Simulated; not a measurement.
Results of r²SCAN (PAW) for rock-salt BaO.

Run with plane-wave cutoff 600 eV, 8×8×8 k mesh, finite displacements, scalar-relativistic PAW data made under PBE.

Computed at the level's own relaxed cell.

```
BaO
1.0
    0.00000     2.77200     2.77200
    2.77200     0.00000     2.77200
    2.77200     2.77200     0.00000
Ba O
1 1
Direct
  0.00000   0.00000   0.00000
  0.50000   0.50000   0.50000
```

Harmonic phonon frequencies (cm⁻¹; i marks an imaginary mode; at Γ without the LO shift):

```tsv
q point	frequencies
Γ	0 0 0 103 103 103
X	…
L	…
```

Question: What belongs in the gaps?

Answer: 
- X, frequencies: 81 81 125 128 128 189
- L, frequencies: 60 60 160 214 214 386

With the long-range field the LO mode at Γ lies at 404 cm⁻¹.

Measured, for comparison: zone-centre TO phonon frequency 146 cm⁻¹, zone-centre LO phonon frequency 440 cm⁻¹ (temperature not stated, not corrected to a static lattice; as tabulated in Roshan et al. (2021), arXiv:2110.13857). Computed (rounded) less measured: zone-centre TO phonon frequency -29 %, zone-centre LO phonon frequency -8 %.

No imaginary mode appears at these points.
